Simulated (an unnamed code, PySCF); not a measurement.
For zinc-blende InAs, PBEsol-D3(BJ) (unnamed code, plane waves, PAW) gives:

| Quantity | Result |
|---|---|
| lattice parameter a | 6.025 Å |
| bulk modulus | 60.6 GPa |
| cohesive energy | 3.58 eV/atom |

Question: What does MP2 (GTH pseudopotentials, Gaussian basis; PySCF) give for the same quantities?

Answer: 
- lattice constant a: 6.154 Å (increases by 2.1 %)
- bulk modulus: 59.8 GPa (1.3 % lower, which is within the MP2 value's numerical uncertainty of at least 3 %, so no real change is resolved)
- cohesive energy: 3.29 eV/atom (decreases by 0.29 eV/atom)

For comparison: lattice constant a 6.047 Å (measured, static lattice: zero-point anharmonic expansion removed; as tabulated in Mejia-Rodriguez and Trickey (2018), arXiv:1807.09216); bulk modulus 58.6 GPa (measured, 0 K value with the zero-point phonon effect removed; as tabulated in Mejia-Rodriguez and Trickey (2018), arXiv:1807.09216).

Changes are worked out from the printed values.

Unless a cell is named, each level is at its own relaxed cell (PBEsol-D3(BJ) 27.34, MP2 29.14 Å³/atom).

Levels without +SOC leave out spin–orbit coupling, which shifts energies and cells of such heavy elements.

The unnamed code's density-functional and Hartree–Fock values are scalar-relativistic unless marked +SOC, with PAW data made under PBE.
